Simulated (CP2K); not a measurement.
**CH2F2 (difluoromethane) at B3LYP/aug-cc-pVDZ**

What is the energy change on altering one bond length of CH2F2 (difluoromethane) at B3LYP/aug-cc-pVDZ? 

The calculation is run with CP2K 2026.2.

**The experiment to reproduce.**

From NIST CCCBDB, for the gas: dipole moment 1.97 D.

The runs below are set against these values where they give the same quantity.

**1. The system as given**

CH2F2 has 5 atoms, charge 0, and is taken as a singlet. As SMILES, `FCF`. The coordinates come from a PBE0-D4/def2-TZVP relaxation.

Bond lengths: F1–C2 1.351 Å, C2–F3 1.351 Å, C2–H4 1.093 Å, C2–H5 1.094 Å. Angles: F1–C2–F3 108.6°, F1–C2–H4 108.8°, F1–C2–H5 108.8°, F3–C2–H4 108.8°, F3–C2–H5 108.8°, H4–C2–H5 113.0°.

**2. The energy at B3LYP/aug-cc-pVDZ**

calc.inp

```
&FORCE_EVAL
  METHOD QUICKSTEP
  &DFT
    BASIS_SET_FILE_NAME ./aug_cc_pvdz.basis
    POTENTIAL_FILE_NAME POTENTIAL
    &QS
      METHOD GAPW
      EPS_DEFAULT 1.0E-10
    &END QS
    &MGRID
      CUTOFF 280
      REL_CUTOFF 50
      NGRIDS 4
    &END MGRID
    # isolated system
    &POISSON
      PERIODIC NONE
      POISSON_SOLVER WAVELET
    &END POISSON
    &SCF
      SCF_GUESS ATOMIC
      EPS_SCF 1.0E-07
      MAX_SCF 80
      ADDED_MOS 3
      &DIAGONALIZATION
        ALGORITHM STANDARD
      &END DIAGONALIZATION
      &MIXING
        METHOD DIRECT_P_MIXING
        ALPHA 0.4
      &END MIXING
    &END SCF
    &XC
      &XC_FUNCTIONAL
        &HYB_GGA_XC_B3LYP
        &END HYB_GGA_XC_B3LYP
      &END XC_FUNCTIONAL
      &HF
        FRACTION 0.2
        &SCREENING
          EPS_SCHWARZ 1.0E-10
        &END SCREENING
        &MEMORY
          MAX_MEMORY 1050
        &END MEMORY
      &END HF
    &END XC
    # extra output
    &PRINT
      &MOMENTS
        PERIODIC F
        REFERENCE COM
        MAX_MOMENT 1
      &END MOMENTS
      &MO ON
        ENERGIES T
        OCCUPATION_NUMBERS T
        NDIGITS 6
        &EACH
          QS_SCF 0
        &END EACH
        ADD_LAST NUMERIC
      &END MO
      &LOWDIN ON
      &END LOWDIN
      &HIRSHFELD OFF
      &END HIRSHFELD
    &END PRINT
  &END DFT
  &SUBSYS
    &CELL
      ABC 13.8 13.8 13.8
      PERIODIC NONE
    &END CELL
    &COORD
      F     -1.073300     0.191200     0.698300
      C      0.010100    -0.016900    -0.082300
      F      1.090500    -0.179200     0.713200
      H     -0.142700    -0.932900    -0.659500
      H      0.165300     0.864200    -0.711100
    &END COORD
    &TOPOLOGY
      &CENTER_COORDINATES
      &END CENTER_COORDINATES
    &END TOPOLOGY
    &KIND F
      BASIS_SET aug-cc-pVDZ
      POTENTIAL ALL
      LEBEDEV_GRID 194
      RADIAL_GRID 100
    &END KIND
    &KIND C
      BASIS_SET aug-cc-pVDZ
      POTENTIAL ALL
      LEBEDEV_GRID 194
      RADIAL_GRID 100
    &END KIND
    &KIND H
      BASIS_SET aug-cc-pVDZ
      POTENTIAL ALL
      LEBEDEV_GRID 194
      RADIAL_GRID 100
    &END KIND
  &END SUBSYS
&END FORCE_EVAL

&GLOBAL
  PROJECT calc
  RUN_TYPE ENERGY
  PRINT_LEVEL MEDIUM
&END GLOBAL
```

Command:

```sh
$ OMP_NUM_THREADS=1 cp2k.psmp -i calc.inp -o calc.out
```

What it wrote:

```text
CP2K| version string:                                       CP2K version 2026.2
 CP2K| Input file name                                                  calc.inp

 GLOBAL| Basis set file name                                 ./aug_cc_pvdz.basis
 GLOBAL| Potential file name                                           POTENTIAL
 GLOBAL| Coordinate file name                                      __STD_INPUT__
 GLOBAL| Method name                                                        CP2K
 GLOBAL| Project name                                                       calc
 GLOBAL| Run type                                                         ENERGY
 GLOBAL| FFT library                                                       FFTW3
 GLOBAL| Diagonalization library                                       ScaLAPACK
 GLOBAL| Global print level                                               MEDIUM
 GLOBAL| Total number of message passing processes                             1
 GLOBAL| Number of threads for this process                                    1
 GLOBAL| CPU model name                                                  UNKNOWN

 CELL| Volume [angstrom^3]:                                          2628.072000
 CELL| Vector a [angstrom]:      13.800     0.000     0.000   |a| =    13.800000
 CELL| Vector b [angstrom]:       0.000    13.800     0.000   |b| =    13.800000
 CELL| Vector c [angstrom]:       0.000     0.000    13.800   |c| =    13.800000
 CELL| Angle (b,c), alpha [degree]:                                    90.000000
 CELL| Angle (a,c), beta  [degree]:                                    90.000000
 CELL| Angle (a,b), gamma [degree]:                                    90.000000
 CELL| Numerically orthorhombic:                                             YES
 CELL| Periodicity                                                          NONE

 GENERATE|  Preliminary Number of Bonds generated:                             0
 GENERATE|  Achieved consistency in connectivity generation.

 DFT| Spin restricted Kohn-Sham (RKS) calculation                            RKS
 DFT| Multiplicity                                                             1
 DFT| Number of spin states                                                    1
 DFT| Charge                                                                   0
 DFT| Self-interaction correction (SIC)                                       NO
 DFT| Cutoffs: density                                              1.000000E-10
 DFT|          gradient                                             1.000000E-10
 DFT|          tau                                                  1.000000E-10
 DFT|          cutoff_smoothing_range                               0.000000E+00
 DFT| XC density smoothing                                                  NONE
 DFT| XC derivatives                                                          PW

 FUNCTIONAL| HYB_GGA_XC_B3LYP:
 FUNCTIONAL| {scale=1.000, spin-unpolarized}

 QS| Method:                                                                GAPW
 QS| Density plane wave grid type                        NON-SPHERICAL FULLSPACE
 QS| Number of grid levels:                                                    4
 QS| Density cutoff [a.u.]:                                                140.0
 QS| Multi grid cutoff [a.u.]: 1) grid level                               140.0
 QS|                           2) grid level                                46.7
 QS|                           3) grid level                                15.6
 QS|                           4) grid level                                 5.2
 QS| Grid level progression factor:                                          3.0
 QS| Relative density cutoff [a.u.]:                                        25.0
 QS| Interaction thresholds: eps_pgf_orb:                                1.0E-05
 QS|                         eps_filter_matrix:                          0.0E+00
 QS|                         eps_core_charge:                            1.0E-12
 QS|                         eps_rho_gspace:                             1.0E-10
 QS|                         eps_rho_rspace:                             1.0E-10
 QS|                         eps_gvg_rspace:                             1.0E-05
 QS|                         eps_ppl:                                    1.0E-02
 QS|                         eps_ppnl:                                   1.0E-07
 QS| GAPW|      One center basis from orbital basis primitives
 QS| GAPW|                   eps_fit:                                    1.0E-04
 QS| GAPW|                   eps_iso:                                    1.0E-12
 QS| GAPW|                   eps_svd:                                    1.0E-08
 QS| GAPW|                   eps_cpc:                                    1.0E-10
 QS| GAPW|   atom-r-grid: quadrature:                                     GC_LOG
 QS| GAPW|      atom-s-grid:  max l :                                          4
 QS| GAPW|      max_l_rho0 :                                                   2

 ATOMIC KIND INFORMATION

  1. Atomic kind: F                                     Number of atoms:       2

     Orbital Basis Set                                               aug-cc-pVDZ

       Number of orbital shell sets:                                           6
       Number of orbital shells:                                               9
       Number of primitive Cartesian functions:                               17
[... 180 lines left out ...]
  Step     Update method      Time    Convergence         Total energy    Change
  ------------------------------------------------------------------------------

     1 P_Mix/Diag. 0.40E+00    8.0     0.90803602      -239.3879172618 -2.39E+02
     2 P_Mix/Diag. 0.40E+00    4.2     0.52930441      -239.2146959961  1.73E-01
     3 P_Mix/Diag. 0.40E+00    4.1     0.30381629      -239.1263376255  8.84E-02
     4 P_Mix/Diag. 0.40E+00    4.0     0.18369703      -239.0794024264  4.69E-02
     5 P_Mix/Diag. 0.40E+00    4.0     0.11799231      -239.0535442251  2.59E-02
     6 P_Mix/Diag. 0.40E+00    4.0     0.07506621      -239.0388913026  1.47E-02
     7 DIIS/Diag.  0.13E-02    3.9     0.05140748      -239.0304202612  8.47E-03
     8 DIIS/Diag.  0.80E-04    3.8     0.00019490      -239.0181855200  1.22E-02
     9 DIIS/Diag.  0.15E-04    3.9     0.00010414      -239.0181855331 -1.31E-08
    10 DIIS/Diag.  0.14E-04    3.9     0.00005135      -239.0181855333 -1.53E-10
    11 DIIS/Diag.  0.42E-05    3.9     0.00000990      -239.0181855335 -2.62E-10
    12 DIIS/Diag.  0.75E-06    3.9     0.00000117      -239.0181855336 -3.03E-11
    13 DIIS/Diag.  0.14E-06    3.8     0.00000028      -239.0181855336 -6.25E-13
    14 DIIS/Diag.  0.86E-07    3.9     0.00000008      -239.0181855336  1.14E-13

  *** SCF run converged in    14 steps ***

  Electronic density on regular grids:        -17.9487066464        8.0512933536
  Core density on regular grids:               26.0000000000        0.0000000000
  Hard and soft densities (Lebedev):          -88.2108494146      -80.1595584432
  Total Rho_soft + Rho1_hard - Rho1_soft      -25.9999976178
  Total charge density (r-space):               0.0000023822
  Total Rho_soft + Rho0_soft (g-space):         0.0000023215

  Overlap energy of the core charge distribution:               0.00000162747443
  Self energy of the core charge distribution:               -241.06047390638633
  Core Hamiltonian energy:                                    -15.68574424077834
  Hartree energy:                                              52.34129584568145
  Exchange-correlation energy:                                 -7.75361099338383
  Hartree-Fock Exchange energy:                                -5.19523766427858

  GAPW| Exc from hard and soft atomic rho1:                   -14.13494942620742
  GAPW| local Eh = 1 center integrals:                         -7.52946677569940

  Total energy:                                              -239.01818553357799

 MO| EIGENVALUES AND OCCUPATION NUMBERS
 MO|
 MO|  Index      Eigenvalue [a.u.]        Eigenvalue [eV]             Occupation
 MO|      1             -24.728972            -672.909555               2.000000
 MO|      2             -24.728964            -672.909333               2.000000
 MO|      3             -10.355163            -281.778307               2.000000
[... 12 lines of this table left out ...]
 MO|     16               0.025333               0.689346               0.000000
 MO| Sum:                                                              26.000000
 MO| E(Fermi):           -0.357204 a.u.         -9.720019 eV
 MO| Band gap:            0.348331 a.u.          9.478576 eV

 !-----------------------------------------------------------------------------!
                     Mulliken Population Analysis

 #  Atom  Element  Kind  Atomic population                           Net charge
       1     F        1          9.354973                             -0.354973
       2     C        2          4.607425                              1.392575
       3     F        1          9.354993                             -0.354993
       4     H        3          1.341417                             -0.341417
       5     H        3          1.341192                             -0.341192
 # Total charge                             26.000000                 -0.000000

 !-----------------------------------------------------------------------------!

 LOWDIN POPULATION ANALYSIS

 #  Atom  Element  Kind  Atomic population                           Net charge
       1     F        1          9.124714                             -0.124714
       2     C        2          5.956662                              0.043338
       3     F        1          9.124721                             -0.124721
       4     H        3          0.896976                              0.103024
       5     H        3          0.896927                              0.103073
 # Total charge                             26.000000                 -0.000000

 ELECTRIC/MAGNETIC MOMENTS
  Reference Point [Bohr]             13.03996245     13.10241521     13.92512635
  Charges
    Electronic=    -26.00000000    Core=    26.00000000    Total=     0.00000000
  Dipoles are based on the traditional operator.
  Dipole moment [Debye]
    X=  0.3613557E-02 Y= -0.5576290E-01 Z= -0.1916984E+01  Total=      1.9177988

 ENERGY| Total FORCE_EVAL ( QS ) energy [hartree]           -239.018185533577991

 MEMORY| Estimated peak process memory [MiB]                                1108

 -------------------------------------------------------------------------------
 ----                             MULTIGRID INFO                            ----
 -------------------------------------------------------------------------------
 count for grid        1:          27649          cutoff [a.u.]          140.00
 count for grid        2:           3010          cutoff [a.u.]           46.67
 count for grid        3:           1787          cutoff [a.u.]           15.56
 count for grid        4:            469          cutoff [a.u.]            5.19
 total gridlevel count  :          32915

 -------------------------------------------------------------------------------
 -                                                                             -
 -                                T I M I N G                                  -
 -                                                                             -
 -------------------------------------------------------------------------------
 SUBROUTINE                       CALLS  ASD         SELF TIME        TOTAL TIME
                                MAXIMUM       AVERAGE  MAXIMUM  AVERAGE  MAXIMUM
 CP2K                                 1  1.0    0.058    0.058   60.855   60.855
 qs_energies                          1  2.0    0.000    0.000   60.061   60.061
 scf_env_do_scf                       1  3.0    0.000    0.000   59.649   59.649
 scf_env_do_scf_inner_loop           14  4.0    0.001    0.001   59.649   59.649
 qs_ks_update_qs_env                 14  5.0    0.000    0.000   55.205   55.205
 rebuild_ks_matrix                   14  6.0    0.000    0.000   55.205   55.205
 qs_ks_build_kohn_sham_matrix        14  7.0    0.002    0.002   55.205   55.205
 qs_vxc_create                       14  8.0    0.000    0.000   29.703   29.703
 xc_vxc_pw_create                    14  9.0    0.207    0.207   29.702   29.702
 fft_wrap_pw1pw2                    285 10.1    0.005    0.005   25.606   25.606
 fft_wrap_pw1pw2_140                198 11.4    2.214    2.214   25.042   25.042
 xc_rho_set_and_dset_create          14 10.0    0.161    0.161   21.125   21.125
 xc_functional_eval                 154 10.1    0.001    0.001   17.947   17.947
 libxc_lda_eval                     154 11.1   17.944   17.944   17.946   17.946
 fft3d_s                            286 12.1   13.647   13.647   13.658   13.658
 -------------------------------------------------------------------------------

 -------------------------------------------------------------------------------
```

Wall time 61 s (1 thread of Arm Neoverse V1, shared host); peak memory 1.2 GiB.

(Continued in part 2 of 2.)
